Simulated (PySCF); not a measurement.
# BOF (fluoro(oxo)borane): wB97X/cc-pVTZ

Aim: the energy change on altering one bond length of BOF (fluoro(oxo)borane) at wB97X/cc-pVTZ, from 2 runs. Input form: a Python script.

The calculation is run with PySCF 2.14.0.

4 further runs of the same task are left out: 1 that didn't finish, 3 set aside as unsound or not needed. Runs told in other sessions of the task aren't counted.

**1. The system as given**

BOF: 3 atoms, total charge 0, spin state singlet. SMILES: `O=BF`. The coordinates come from a PBE0-D4/def2-TZVP relaxation.

Bond lengths: O1–B2 1.206 Å, B2–F3 1.282 Å. Angles: O1–B2–F3 180.0°.

**2. A single-point energy at wB97X/cc-pVTZ**

Contents of run.py:

```python
# O=BF
from pyscf import gto, dft

system = gto.M(
    atom='''
O      1.857790    -1.067884     0.906880
B      0.038361    -0.021921     0.018708
F     -1.896151     1.089994    -0.925588
''',
    verbose=4,
    max_memory=1860,
    basis='cc-pvtz',
    spin=0,
    unit='bohr',
)

calc0 = dft.RKS(system)
calc0.xc = 'wb97x'
calc0.grids.level = 5
calc0.conv_tol = 1e-10
calc0.kernel()
if not calc0.converged:
    calc0 = calc0.newton().run(calc0.mo_coeff, calc0.mo_occ)

etot = calc0.e_tot
print('Final energy', etot)
```

Command:

```
$ OMP_NUM_THREADS=1 python run.py
```

The program printed:

```text
PySCF version 2.14.0

[INPUT] num. atoms = 3
[INPUT] num. electrons = 22
[INPUT] charge = 0
[INPUT] spin (= nelec alpha-beta = 2S) = 0
[INPUT] symmetry False subgroup None
[INPUT] Mole.unit = bohr
[INPUT] Symbol           X                Y                Z      unit          X                Y                Z       unit  Magmom
[INPUT]  1 O      0.983100130675  -0.565099876706   0.479900229039 AA    1.857790000000  -1.067884000000   0.906880000000 Bohr   0.0
[INPUT]  2 B      0.020299766988  -0.011600093641   0.009899847262 AA    0.038361000000  -0.021921000000   0.018708000000 Bohr   0.0
[INPUT]  3 F     -1.003399897663   0.576799984840  -0.489800076301 AA   -1.896151000000   1.089994000000  -0.925588000000 Bohr   0.0

nuclear repulsion = 51.4389485189899
number of shells = 27
number of NR pGTOs = 126
number of NR cGTOs = 90
basis = cc-pvtz
ecp = {}

******** <class 'pyscf.dft.rks.RKS'> ********
method = RKS
initial guess = minao
damping factor = 0
level_shift factor = 0
DIIS = <class 'pyscf.scf.diis.CDIIS'>
diis_start_cycle = 1
diis_space = 8
diis_damp = 0
SCF conv_tol = 1e-10
SCF conv_tol_grad = None
SCF max_cycles = 50
direct_scf = True
direct_scf_tol = 1e-13
XC library pyscf.dft.libxc version 7.0.0
    S. Lehtola, C. Steigemann, M. J.T. Oliveira, and M. A.L. Marques.,  SoftwareX 7, 1–5 (2018)
XC functionals = wb97x
radial grids:
    Treutler-Ahlrichs [JCP 102, 346 (1995); DOI:10.1063/1.469408] (M4) radial grids

becke partition: Becke, JCP 88, 2547 (1988); DOI:10.1063/1.454033
pruning grids: <function nwchem_prune>
grids dens level: 5
symmetrized grids: False
atomic radii adjust function: <function treutler_atomic_radii_adjust>
small_rho_cutoff = 0
Set gradient conv threshold to 1e-05
Initial guess from minao.
tot grids = 130016
init E= -200.255705857632
  HOMO = -0.514397018614691  LUMO = -0.0229426898766469  gap/eV = 13.37315
cycle= 1 E= -199.8653537712  delta_E= 0.39  |g|= 0.905  |ddm|= 1.53
  HOMO = -0.323916790038694  LUMO = 0.0700500384911749  gap/eV = 10.72038
cycle= 2 E= -199.740162288369  delta_E= 0.125  |g|= 1.29  |ddm|= 0.866
  HOMO = -0.472242047480837  LUMO = 0.0746893494106473  gap/eV = 14.88276
cycle= 3 E= -200.027811923428  delta_E= -0.288  |g|= 0.106  |ddm|= 0.467
  HOMO = -0.46310060587788  LUMO = 0.0765000380889695  gap/eV = 14.68328
cycle= 4 E= -200.029348407648  delta_E= -0.00154  |g|= 0.052  |ddm|= 0.0501
  HOMO = -0.466716927719133  LUMO = 0.0784945157349703  gap/eV = 14.83596
cycle= 5 E= -200.029773090775  delta_E= -0.000425  |g|= 0.00825  |ddm|= 0.0218
  HOMO = -0.468257023409609  LUMO = 0.0779992348467129  gap/eV = 14.86439
cycle= 6 E= -200.029798125237  delta_E= -2.5e-05  |g|= 0.00189  |ddm|= 0.0068
  HOMO = -0.468052781178767  LUMO = 0.0781389532807975  gap/eV = 14.86263
cycle= 7 E= -200.02980022848  delta_E= -2.1e-06  |g|= 0.000417  |ddm|= 0.00236
  HOMO = -0.468098579454493  LUMO = 0.0780630573289915  gap/eV = 14.86182
cycle= 8 E= -200.029800353276  delta_E= -1.25e-07  |g|= 8e-05  |ddm|= 0.000659
  HOMO = -0.468095206422131  LUMO = 0.0780698591235858  gap/eV = 14.86191
cycle= 9 E= -200.029800357439  delta_E= -4.16e-09  |g|= 1.53e-05  |ddm|= 0.00014
  HOMO = -0.468098175398616  LUMO = 0.0780691484704992  gap/eV = 14.86197
cycle= 10 E= -200.029800357603  delta_E= -1.64e-10  |g|= 2.66e-06  |ddm|= 3.82e-05
  HOMO = -0.468097968324172  LUMO = 0.0780690802289019  gap/eV = 14.86196
cycle= 11 E= -200.029800357607  delta_E= -4.12e-12  |g|= 4.64e-07  |ddm|= 7.24e-06
  HOMO = -0.468097984932137  LUMO = 0.078069053281089  gap/eV = 14.86196
Extra cycle  E= -200.029800357608  delta_E= -1.36e-12  |g|= 1.6e-07  |ddm|= 8.42e-07
converged SCF energy = -200.029800357608
Final energy -200.0298003576084
```

Run time: 11 s. Hardware: 1 thread of Arm Neoverse V2, shared host; peak memory 0.42 GiB.

**3. The distorted shape**

Contents of job.py:

```python
from pyscf import gto, dft

mol = gto.Mole()
mol.atom = [
    ('O', (2.138439, -1.229288, 1.043890)),
    ('B', (0.020300, -0.011600, 0.009900)),
    ('F', (-1.003400, 0.576800, -0.489800)),
]
mol.max_memory = 1860
mol.basis = 'cc-pvtz'
mol.spin = 0
mol.verbose = 3
mol.build()

calc0 = dft.RKS(mol, xc='wb97x')
calc0.conv_tol = 1e-10
calc0.grids.level = 5
calc0.kernel()
if not calc0.converged:
    calc0 = calc0.newton().run(calc0.mo_coeff, calc0.mo_occ)

etot = calc0.e_tot
print(f'total energy: {etot:.8f} hartree')
```

Command:

```
$ OMP_NUM_THREADS=1 python job.py
```

The program printed:

```text
converged SCF energy = -199.683506615917
total energy: -199.68350662 hartree
```

Run time: 12 s. Hardware: 1 thread of Arm Neoverse V2, shared host; peak memory 0.43 GiB.

**4. What came out**

At wB97X/cc-pVTZ:

| quantity | value |
| --- | --- |
| first shape: total energy | -200.02980 Eh |
| first shape: dipole moment | 2.17 D |
| first shape: HOMO energy | -12.74 eV |
| first shape: LUMO energy | 2.12 eV |
| first shape: HOMO–LUMO gap | 14.86 eV |
| distorted shape: total energy | -199.68351 Eh |
| distorted shape: dipole moment | 3.36 D |
| distorted shape: HOMO energy | -11.01 eV |
| distorted shape: LUMO energy | -2.62 eV |
| distorted shape: HOMO–LUMO gap | 8.39 eV |
| energy change with the O1–B2 bond stretched from 1.206 to 2.653 Å | 9.423 eV |

With the O1–B2 bond stretched from 1.206 to 2.653 Å the energy rises by 9.42 eV (909 kJ/mol). The first shape isn't relaxed at this level, so the change isn't measured from a minimum. A restricted reference can't describe the breaking bond well at this length. Mulliken charges (first shape) run from -0.19 on O1 to +0.33 on B2. Mulliken charges (distorted shape) run from -0.19 on O1 to +0.21 on B2; they depend strongly on the basis.
